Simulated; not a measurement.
Chalcopyrite CdSnP2 was calculated with PBE-D3(BJ) (PAW).

Run with plane-wave cutoff 520 eV, 8×8×8 k mesh, Fermi–Dirac smearing 0.01 eV, scalar-relativistic PAW data made under PBE.

The cell is scaled about its equilibrium volume (c/a stays at 1.958):

Shape and atoms are relaxed at each volume.

```
V (Å³/atom)  P (GPa)  direct gap at Γ (eV)
-----------  -------  --------------------
24.214          2.83                 0.602
24.719          1.32                 0.508
25.223         -0.02                 0.417
25.728         -1.21                 0.329
26.232         -2.28                 0.242
```

A straight line through the gaps at Γ against ln V gives a volume deformation potential dE_g(Γ)/d ln V of -4.5 eV: the gap at Γ widens under compression.

Measured, for comparison: band gap 1.17 eV (temperature not stated, not corrected to a static lattice, direct or pseudo-direct at Γ; as tabulated in Ghosh et al. (2024), arXiv:2401.16805).

Note: the relaxation could not lower the start's symmetry, so the cell can be a saddle point above a distorted one; the bulk modulus comes from volumes at which shape and atoms were relaxed.

Spin–orbit coupling is not included.
